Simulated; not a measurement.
# PH₃+ (doublet): one geometry, many settings at scale of all distances = 0.886

Aim: run PH₃+ (doublet) at one geometry under a spread of methods and options, and see what each costs and gives.

Program: an electronic-structure code, Gaussian basis. Level of theory: the settings change from run to run. These are calculated values, not measurements.

22 further runs of the same task are left out: 1 for a known fault of the program, 15 that didn't finish, 6 set aside as unsound or not needed.

## Step 1: The system

The geometry derives from a PBE0/def2-TZVP stationary point (not a proven minimum). All distances are scaled together.

4 atoms, charge 1, spin multiplicity 2.

Atoms are counted from 1 here; the program's logs count them from 0.

Bond lengths: P1–H2 1.245 Å, P1–H3 1.245 Å, P1–H4 1.245 Å. Angles: H2–P1–H3 113.3°, H2–P1–H4 113.3°, H3–P1–H4 113.3°.

Coordinates:

```xyz
4

P     0.0001    0.0000   -0.0292
H     1.1997    0.0129    0.3018
H    -0.6117    1.0338    0.2961
H    -0.5902   -1.0454    0.2990
```

## Step 2: MP2 on UHF/6-31G

in.yaml reads:

```yaml
crystal:
  periodic: [false, false, false]
  atoms:
    - {symbol: P, position_ang: [0.000070, -0.000040, -0.029186]}
    - {symbol: H, position_ang: [1.199690, 0.012852, 0.301838]}
    - {symbol: H, position_ang: [-0.611702, 1.033772, 0.296082]}
    - {symbol: H, position_ang: [-0.590152, -1.045406, 0.298956]}
basis:
  gaussian: {orbitals: 6-31G}
total_charge: 1
magnetization: {spin_polarized: true, initial_magnetization: 1}
correlation: {method: mp2, electrons: outside_noble_gas}
accuracy: high
```

Run with:

```bash
dft run in.yaml --threads 1 --pin off --events-out ev --progress --plain --max-ram 2393MiB
```

Log:

```text
Functional definition: HF
  name "HF"
  cite "Fock, Z. Phys. 61, 126 (1930) doi:10.1007/BF01340294"
  parent pbe
  exchange = exact_x
  correlation = 0
408 factors; integrals over basis functions are off by at most 3.6e-9 eV
mean field evaluation 1: about -9307.0264 eV, gradient 6.4e0 eV
mean field evaluation 2: about -9307.0304 eV, gradient 6.4e0 eV
mean field evaluation 4: about -9307.3744 eV, gradient 4.7e-1 eV
mean field evaluation 8: about -9307.3787 eV, gradient 4.5e-7 eV
mean field -9307.37870170 eV, -342.0398585197 hartree, gradient 2.3e-8 eV, S^2 0.755714; 0 other end points of the search recorded, 0 dependent functions left out
5 core orbitals not correlated: weight in the atoms' cores, before any rotation towards them, 1.000 or more for the frozen orbitals, at most 0.000 for the correlated occupied ones
reference -9307.37870170 eV, -342.0398585197 hartree; 4, 3 occupied and 10, 11 virtual orbitals, 408 factors
second order -1.25045250 eV of doubles, -0.00000000 eV of singles
Total energy: -9308.62915421 eV, -342.0858118017 hartree
```

Run time: 0.15 s. Hardware: 1 thread of Arm Neoverse V1, shared host.

From the report: ⟨S²⟩ of the determinant 0.756 (pure doublet: 0.75).

## Step 3: CCSD on UHF/6-31G

in.yaml: that of step 2 with these lines changed.

```diff
@@ -11,3 +11,3 @@
 magnetization: {spin_polarized: true, initial_magnetization: 1}
-correlation: {method: mp2, electrons: outside_noble_gas}
-accuracy: high
+correlation: {method: ccsd, electrons: outside_noble_gas}
+scf: {omitted_lower_state_checks: [cluster_reference]}
```

Launched as before.

Log:

```text
Functional definition: HF
  name "HF"
  cite "Fock, Z. Phys. 61, 126 (1930) doi:10.1007/BF01340294"
  parent pbe
  exchange = exact_x
  correlation = 0
these checks for a lower state are left out or cut short: cluster_reference
236 factors; integrals over basis functions are off by at most 1.5e-4 eV
mean field evaluation 1: about -9307.0271 eV, gradient 6.4e0 eV
mean field evaluation 2: about -9307.0303 eV, gradient 6.4e0 eV
mean field evaluation 4: about -9307.3743 eV, gradient 4.7e-1 eV
mean field evaluation 8: about -9307.3786 eV, gradient 9.0e-7 eV
mean field -9307.37860721 eV, -342.0398550471 hartree, gradient 7.4e-7 eV, S^2 0.755714; 0 other end points of the search recorded, 0 dependent functions left out
5 core orbitals not correlated: weight in the atoms' cores, before any rotation towards them, 1.000 or more for the frozen orbitals, at most 0.000 for the correlated occupied ones
reference -9307.37860721 eV, -342.0398550471 hartree; 4, 3 occupied and 10, 11 virtual orbitals, 236 factors
second order -1.25043417 eV of doubles, -0.00000000 eV of singles
cycle   1  -1.56105730 eV  change   -3.1e-1 eV  update   3.9e-2
cycle   2  -1.69763950 eV  change   -1.4e-1 eV  update   1.5e-2
cycle   3  -1.70429248 eV  change   -6.7e-3 eV  update   4.2e-3
cycle   4  -1.70614522 eV  change   -1.9e-3 eV  update   1.4e-3
cycle   5  -1.70591003 eV  change    2.4e-4 eV  update   2.6e-4
cycle   6  -1.70594524 eV  change   -3.5e-5 eV  update   6.5e-5
cycle   7  -1.70596505 eV  change   -2.0e-5 eV  update   1.7e-5
cycle   8  -1.70595856 eV  change    6.5e-6 eV  update   3.0e-6
Total energy: -9309.08456577 eV, -342.1025478679 hartree
Checks for a lower state left out: cluster_reference
```

It took 0.24 s on 1 thread of Arm Neoverse V1, shared host.

From the report: ⟨S²⟩ of the determinant 0.756 (pure doublet: 0.75); correlation -1.7060 eV; T1 0.005; largest double amplitude 0.04.

## Step 4: CCSD on UHF/STO-3G

in.yaml: that of step 3 with these lines changed.

```diff
@@ -8,6 +8,6 @@
 basis:
-  gaussian: {orbitals: 6-31G}
+  gaussian: {orbitals: STO-3G}
 total_charge: 1
 magnetization: {spin_polarized: true, initial_magnetization: 1}
-correlation: {method: ccsd, electrons: outside_noble_gas}
-scf: {omitted_lower_state_checks: [cluster_reference]}
+correlation: {method: ccsd, electrons: valence}
+accuracy: high
```

The command is unchanged.

Log:

```text
Functional definition: HF
  name "HF"
  cite "Fock, Z. Phys. 61, 126 (1930) doi:10.1007/BF01340294"
  parent pbe
  exchange = exact_x
  correlation = 0
183 factors; integrals over basis functions are off by at most 7.4e-9 eV
mean field evaluation 1: about -9206.8774 eV, gradient 2.7e0 eV
mean field evaluation 2: about -9206.8787 eV, gradient 2.7e0 eV
mean field evaluation 4: about -9206.9675 eV, gradient 4.0e-1 eV
mean field evaluation 8: about -9206.9706 eV, gradient 1.1e-7 eV
mean field evaluation 16: about -9206.9706 eV, gradient 1.5e-8 eV
mean field -9206.97063426 eV, -338.3499301003 hartree, gradient 1.5e-8 eV, S^2 0.754929; 0 other end points of the search recorded, 0 dependent functions left out
5 core orbitals not correlated: weight in the atoms' cores, before any rotation towards them, 1.000 or more for the frozen orbitals, at most 0.000 for the correlated occupied ones
reference -9206.97063426 eV, -338.3499301003 hartree; 4, 3 occupied and 3, 4 virtual orbitals, 183 factors
second order -0.78998665 eV of doubles, -0.00000000 eV of singles
cycle   1  -1.04377798 eV  change   -2.5e-1 eV  update   3.8e-2
cycle   2  -1.18035177 eV  change   -1.4e-1 eV  update   1.5e-2
cycle   3  -1.18621108 eV  change   -5.9e-3 eV  update   3.8e-3
cycle   4  -1.18767820 eV  change   -1.5e-3 eV  update   8.1e-4
cycle   5  -1.18734834 eV  change    3.3e-4 eV  update   1.4e-4
cycle   6  -1.18750178 eV  change   -1.5e-4 eV  update   2.4e-5
cycle   7  -1.18746551 eV  change    3.6e-5 eV  update   5.0e-6
cycle   8  -1.18747043 eV  change   -4.9e-6 eV  update   1.3e-6
cycle   9  -1.18747065 eV  change   -2.1e-7 eV  update   2.8e-7
cycle  10  -1.18747045 eV  change    2.0e-7 eV  update   5.2e-8
cycle  11  -1.18747045 eV  change   -6.6e-9 eV  update   1.2e-8
cycle  12  -1.18747032 eV  change    1.3e-7 eV  update   3.1e-8
cycle  13  -1.18747026 eV  change    6.3e-8 eV  update   1.0e-8
cycle  14  -1.18747026 eV  change   3.2e-10 eV  update   1.4e-9
cycle  15  -1.18747026 eV  change   1.1e-10 eV  update  5.0e-10
Total energy: -9208.15810452 eV, -338.3935688274 hartree
```

It took 0.21 s on 1 thread of Arm Neoverse V1, shared host.

From the report: ⟨S²⟩ of the determinant 0.755 (pure doublet: 0.75); correlation -1.1875 eV; T1 0.002; largest double amplitude 0.06.

## Step 5: MP2 on UHF/6-31G

in.yaml: that of step 4 with these lines changed.

```diff
@@ -8,6 +8,6 @@
 basis:
-  gaussian: {orbitals: STO-3G}
+  gaussian: {orbitals: 6-31G}
 total_charge: 1
 magnetization: {spin_polarized: true, initial_magnetization: 1}
-correlation: {method: ccsd, electrons: valence}
-accuracy: high
+correlation: {method: mp2, electrons: outside_noble_gas}
+scf: {lower_state_search: full}
```

The command is unchanged.

Log:

```text
Functional definition: HF
  name "HF"
  cite "Fock, Z. Phys. 61, 126 (1930) doi:10.1007/BF01340294"
  parent pbe
  exchange = exact_x
  correlation = 0
236 factors; integrals over basis functions are off by at most 1.5e-4 eV
mean field evaluation 1: about -9307.0271 eV, gradient 6.4e0 eV
mean field evaluation 2: about -9307.0303 eV, gradient 6.4e0 eV
mean field evaluation 4: about -9307.3743 eV, gradient 4.7e-1 eV
mean field evaluation 8: about -9307.3786 eV, gradient 9.0e-7 eV
mean field evaluation 16: about -9305.3387 eV, gradient 1.2e1 eV
mean field evaluation 32: about -9307.3752 eV, gradient 9.1e-4 eV
mean field -9307.37860721 eV, -342.0398550471 hartree, gradient 7.4e-7 eV, S^2 0.755714; 3 other end points of the search recorded, 0 dependent functions left out
5 core orbitals not correlated: weight in the atoms' cores, before any rotation towards them, 1.000 or more for the frozen orbitals, at most 0.000 for the correlated occupied ones
reference -9307.37860721 eV, -342.0398550471 hartree; 4, 3 occupied and 10, 11 virtual orbitals, 236 factors
second order -1.25043417 eV of doubles, -0.00000000 eV of singles
Total energy: -9308.62904138 eV, -342.0858076552 hartree
```

It took 0.15 s on 1 thread of Arm Neoverse V1, shared host.

From the report: ⟨S²⟩ of the determinant 0.756 (pure doublet: 0.75).

## Step 6: CASSCF(7,6)/6-31G

in.yaml: that of step 5 with these lines changed.

```diff
@@ -10,4 +10,3 @@
 total_charge: 1
-magnetization: {spin_polarized: true, initial_magnetization: 1}
-correlation: {method: mp2, electrons: outside_noble_gas}
-scf: {lower_state_search: full}
+magnetization: {spin_polarized: false, initial_magnetization: 1}
+correlation: {active_space: {window: {electrons: 7, orbitals: 6}}}
```

Same command.

Log:

```text
Functional definition: HF
  name "HF"
  cite "Fock, Z. Phys. 61, 126 (1930) doi:10.1007/BF01340294"
  parent pbe
  exchange = exact_x
  correlation = 0
236 factors; integrals over basis functions are off by at most 1.5e-4 eV
mean field evaluation 1: about -9307.0220 eV, gradient 8.5e0 eV
mean field evaluation 2: about -9307.0248 eV, gradient 8.5e0 eV
mean field evaluation 4: about -9307.3386 eV, gradient 2.0e-1 eV
mean field evaluation 8: about -9307.3389 eV, gradient 2.7e-4 eV
mean field -9307.33887987 eV, -342.0383950943 hartree, gradient 1.1e-6 eV, S^2 0.750000; 0 other end points of the search recorded, 0 dependent functions left out
reference -9307.33887987 eV, -342.0383950943 hartree; 9, 8 occupied and 10, 11 virtual orbitals, 236 factors
state -9308.18675887 eV, -342.0695540729 hartree
Total energy: -9308.18675887 eV, -342.0695540729 hartree
```

It took 0.63 s on 1 thread of Arm Neoverse V1, shared host.

From the report: 300 determinants; active occupations 2.00, 1.99, 1.98, 1.00, 0.02, 0.02.

## Step 7: HF/cc-pVDZ

in.yaml: that of step 6 with these lines changed.

```diff
@@ -8,5 +8,6 @@
 basis:
-  gaussian: {orbitals: 6-31G}
+  gaussian: {orbitals: cc-pVDZ, point_charges: [{charge: -1.00, position_ang: [3.896, 0.896, -0.458]}]}
 total_charge: 1
-magnetization: {spin_polarized: false, initial_magnetization: 1}
-correlation: {active_space: {window: {electrons: 7, orbitals: 6}}}
+magnetization: {spin_polarized: true, initial_magnetization: 1}
+hamiltonian: {xc: hf}
+output: {orbitals: {seedname: orbitals}}
```

Launched as before.

Log:

```text
Functional definition: HF
  name "HF"
  cite "Fock, Z. Phys. 61, 126 (1930) doi:10.1007/BF01340294"
  parent pbe
  exchange = exact_x
  correlation = 0
321 factors; integrals over basis functions are off by at most 1.0e-3 eV
mean field evaluation 1: about -9312.3848 eV, gradient 8.1e0 eV
mean field evaluation 2: about -9312.3863 eV, gradient 8.1e0 eV
mean field evaluation 4: about -9313.0503 eV, gradient 6.4e-1 eV
mean field evaluation 8: about -9313.0579 eV, gradient 7.7e-5 eV
mean field -9313.05791592 eV, -342.2485657926 hartree, gradient 1.1e-5 eV, S^2 0.756324; 0 other end points of the search recorded, 0 dependent functions left out
reference -9313.05791592 eV, -342.2485657926 hartree; 9, 8 occupied and 24, 25 virtual orbitals, 321 factors
Total energy: -9313.05791592 eV, -342.2485657926 hartree
```

Run time: 0.15 s. Hardware: 1 thread of Arm Neoverse V1, shared host.

From the report: ⟨S²⟩ of the determinant 0.756 (pure doublet: 0.75).

## Step 8: CISD/6-31G

in.yaml reads:

```yaml
crystal:
  periodic: [false, false, false]
  atoms:
    - {symbol: P, position_ang: [0.000070, -0.000040, -0.029186]}
    - {symbol: H, position_ang: [1.199690, 0.012852, 0.301838]}
    - {symbol: H, position_ang: [-0.611702, 1.033772, 0.296082]}
    - {symbol: H, position_ang: [-0.590152, -1.045406, 0.298956]}
basis:
  gaussian: {orbitals: 6-31G, fitting: {mean_field: def2-universal-jkfit}}
total_charge: 1
magnetization: {spin_polarized: false, initial_magnetization: 1}
correlation: {active_space: {ras: {orbitals: [3, 1, 10], electrons: 7, max_holes: 2, max_particles: 2}, fixed_orbitals: true}}
```

Same command.

Log:

```text
Functional definition: HF
  name "HF"
  cite "Fock, Z. Phys. 61, 126 (1930) doi:10.1007/BF01340294"
  parent pbe
  exchange = exact_x
  correlation = 0
182 factors; integrals over basis functions are off by at most 4.9e-2 eV
mean field evaluation 1: about -9307.0254 eV, gradient 8.5e0 eV
mean field evaluation 2: about -9307.3235 eV, gradient 1.5e0 eV
mean field evaluation 4: about -9307.3385 eV, gradient 2.1e-1 eV
mean field evaluation 8: about -9307.3389 eV, gradient 2.5e-6 eV
mean field -9307.33889865 eV, -342.0383957844 hartree, gradient 2.5e-6 eV, S^2 0.750000; 0 other end points of the search recorded, 0 dependent functions left out
reference -9307.33889865 eV, -342.0383957844 hartree; 9, 8 occupied and 10, 11 virtual orbitals, 182 factors
state -9309.04786079 eV, -342.1011989849 hartree
Total energy: -9309.04786079 eV, -342.1011989849 hartree
```

It took 0.27 s on 1 thread of Arm Neoverse V1, shared host.

From the report: 1,284 determinants.

## Step 9: CASSCF(3,4)/6-31G

in.yaml reads:

```yaml
crystal:
  periodic: [false, false, false]
  atoms:
    - {symbol: P, position_ang: [0.000070, -0.000040, -0.029186]}
    - {symbol: H, position_ang: [1.199690, 0.012852, 0.301838]}
    - {symbol: H, position_ang: [-0.611702, 1.033772, 0.296082]}
    - {symbol: H, position_ang: [-0.590152, -1.045406, 0.298956]}
basis:
  gaussian: {orbitals: 6-31G}
total_charge: 1
magnetization: {spin_polarized: false, initial_magnetization: 1}
correlation: {active_space: {window: {electrons: 3, orbitals: 4}, states: [{multiplicity: 2, weights: [1, 0.5, 0.5]}]}}
output: {forces: true}
```

The command is unchanged.

Log:

```text
Functional definition: HF
  name "HF"
  cite "Fock, Z. Phys. 61, 126 (1930) doi:10.1007/BF01340294"
  parent pbe
  exchange = exact_x
  correlation = 0
389 factors; integrals over basis functions are off by at most 1.1e-7 eV
mean field evaluation 1: about -9307.0220 eV, gradient 8.5e0 eV
mean field evaluation 2: about -9307.0249 eV, gradient 8.5e0 eV
mean field evaluation 4: about -9307.3386 eV, gradient 2.0e-1 eV
mean field evaluation 8: about -9307.3390 eV, gradient 2.7e-4 eV
mean field -9307.33897654 eV, -342.0383986468 hartree, gradient 1.1e-6 eV, S^2 0.750000; 0 other end points of the search recorded, 0 dependent functions left out
reference -9307.33897654 eV, -342.0383986468 hartree; 9, 8 occupied and 10, 11 virtual orbitals, 389 factors
state -9307.64089909 eV, -342.0494940959 hartree
state -9300.12298664 eV, -341.7732159092 hartree
state -9297.35997412 eV, -341.6716770721 hartree
the calculation of the forces begins
Total energy: -9303.19118973 eV, -341.8859702933 hartree
Atom 0 at     0.000070    -0.000040    -0.029186 Å, force    -0.706459    -0.014516    -5.203605 eV/Å
Atom 1 at     1.199690     0.012852     0.301838 Å, force     7.130874     0.076512     1.882106 eV/Å
Atom 2 at    -0.611702     1.033772     0.296082 Å, force    -3.266184     5.176719     1.653550 eV/Å
Atom 3 at    -0.590152    -1.045406     0.298956 Å, force    -3.158231    -5.238715     1.667948 eV/Å
Dipole moment:     0.045390     0.000679     0.150803 e Å
```

It took 0.54 s on 1 thread of Arm Neoverse V1, shared host.

From the report: 24 determinants; active occupations (of the averaged states) 1.73, 1.00, 0.25, 0.02.

## Step 10: CISDT/def2-mTZVP

in.yaml reads:

```yaml
crystal:
  periodic: [false, false, false]
  atoms:
    - {symbol: P, position_ang: [0.000070, -0.000040, -0.029186]}
    - {symbol: H, position_ang: [1.199690, 0.012852, 0.301838]}
    - {symbol: H, position_ang: [-0.611702, 1.033772, 0.296082]}
    - {symbol: H, position_ang: [-0.590152, -1.045406, 0.298956]}
basis:
  gaussian: {orbitals: def2-mTZVP}
total_charge: 1
magnetization: {spin_polarized: false, initial_magnetization: 1}
hamiltonian: {pseudopotentials: {relativity: none}}
correlation: {active_space: {ras: {orbitals: [3, 1, 22], electrons: 7, max_holes: 3, max_particles: 3}, fixed_orbitals: true}}
accuracy: high
```

Launched as before.

Log:

```text
Functional definition: HF
  name "HF"
  cite "Fock, Z. Phys. 61, 126 (1930) doi:10.1007/BF01340294"
  parent pbe
  exchange = exact_x
  correlation = 0
573 factors; integrals over basis functions are off by at most 3.4e-9 eV
mean field evaluation 1: about -9308.6858 eV, gradient 1.1e1 eV
mean field evaluation 2: about -9308.6870 eV, gradient 1.1e1 eV
mean field evaluation 4: about -9309.3516 eV, gradient 8.6e-1 eV
mean field evaluation 8: about -9309.3596 eV, gradient 2.7e-4 eV
mean field -9309.35963753 eV, -342.1126565686 hartree, gradient 2.4e-8 eV, S^2 0.750000; 0 other end points of the search recorded, 0 dependent functions left out
reference -9309.35963753 eV, -342.1126565686 hartree; 9, 8 occupied and 22, 23 virtual orbitals, 573 factors
state -9312.23431103 eV, -342.2182988711 hartree
Total energy: -9312.23431103 eV, -342.2182988711 hartree
```

It took 1.7 s on 1 thread of Arm Neoverse V1, shared host.

From the report: 121,366 determinants.

## Step 11: The runs in one table

Where basis and cores are those of an earlier FCI/6-31G run (-9309.1024 eV), and the state is the same kind, the miss against it is given.

```tsv
level	correlated	functions	energy (eV)	from FCI (meV)	time
MP2 on UHF/6-31G	outside noble gas	19	-9308.6292	473.2	0.15 s
CCSD on UHF/6-31G	outside noble gas	19	-9309.0846	17.8	0.24 s
CCSD on UHF/STO-3G	valence	12	-9208.1581		0.21 s
MP2 on UHF/6-31G	outside noble gas	19	-9308.6290	473.3	0.15 s
CASSCF(7,6)/6-31G		19	-9308.1868	915.6	0.63 s
HF/cc-pVDZ (beside a point charge)		33	-9313.0579		0.15 s
CISD/6-31G	valence	19	-9309.0479		0.27 s
CASSCF(3,4)/6-31G (mean of several states)		19	-9303.1912		0.54 s
CISDT/def2-mTZVP	outside noble gas	31	-9312.2343		1.7 s
```

## Step 12: Results

```
quantity                     value
    runs                         9
quickest  MP2 on UHF/6-31G, 0.15 s
 slowest   CISDT/def2-mTZVP, 1.7 s
```

**Reading.** Total energies in different bases, with other cores or another treatment of relativity can't be set against each other. CISDT/def2-mTZVP took 11 times as long as MP2 on UHF/6-31G; the jobs differ in more than the method. Hartree-Fock, CASSCF and CASCI lack dynamic correlation by design.
